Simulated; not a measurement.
**Data sheet: SnPt (DFT)**

SnPt:
```xyz
4
Lattice="4.0922 0.0000 0.0000 -2.0461 3.5439 0.0000 0.0000 0.0000 5.4053" Properties=species:S:1:pos:R:3 pbc="T T T"
Sn     2.0461     1.1813     4.0540
Sn     0.0000     2.3626     1.3513
Pt     0.0000     0.0000     2.7027
Pt     0.0000     0.0000     0.0000
```

Space group P6_3/mmc (No. 194), NiAs type; conventional cell a = b = 4.0922 Å, c = 5.4053 Å, α = β = 90.00°, γ = 120.00°.

Method: LDA (plane waves, PAW). The cell and atoms are relaxed at this level. Other levels are named where they apply.

**Cell and energy**

```json
{
  "volume_per_atom": "19.60 Å³",
  "density": "13.29 g/cm³",
  "Formation energy from the elements (no fitted shifts)": "-0.60 eV/atom"
}
```

**Electronic structure**

```json
{
  "electronic_character": "metallic (no gap)",
  "Density of states at the Fermi level": "0.35 states/eV per atom (mean over ±0.08 eV)"
}
```

**Mechanics**

```json
{
  "Bulk modulus (Birch–Murnaghan fit)": "155 GPa",
  "Pressure derivative B′": "5.3",
  "Elastic constants (relaxed ions, GPa)": "C11 = 200, C12 = 144, C13 = 101, C33 = 334, C44 = 68.7",
  "mechanical_stability": "stable (all eigenvalues of C positive)",
  "hill_bulk_and_shear_moduli": "157 and 52.1 GPa",
  "Young's modulus": "141 GPa",
  "Poisson's ratio": "0.35",
  "debye_temperature_from_the_elastic_constants": "246 K"
}
```

**Phonons**

```json
{
  "highest_zone_centre_frequency": "197 cm⁻¹",
  "zone_centre_stability": "no imaginary mode at Γ"
}
```

Measured values beside these (the calculation is for a static lattice, so differences also hold thermal and zero-point effects unless the basis says static lattice):

| quantity | measured | LDA | basis and source |
|---|---|---|---|
| ΔH_f (eV/atom) | -0.61 | -0.60 | room temperature; 298 K; as given in Amanda Wang, Ryan Kingsbury, Matthew McDermott et al., Scientific Reports (2021), doi:10.1038/s41598-021-94550-5 |

The workflow started from a Materials Project entry (that database holds measured and hypothetical structures alike); the Crystallography Open Database files this formula in space group No. 194, but the cells were not matched. Its standing as an ambient phase is unchecked. The cell was relaxed with LDA under the symmetry of its start. The run is not spin-polarised. As this level gives no gap, shear constants depend on the k-mesh and smearing (Fermi–Dirac, 0.1 eV here). As this level gives no gap, phonon frequencies hold no LO–TO term and depend on the k-mesh and smearing (Fermi–Dirac, 0.1 eV here). Axis ratios of metals converge slowly with the k-mesh, so a and c are less sure than the volume. The references are the lowest solids computed at this level, not always the standard phases. Scalar-relativistic: spin–orbit coupling is off unless named, which matters more the heavier the elements.

Potentials: the later of the program's two PAW sets.
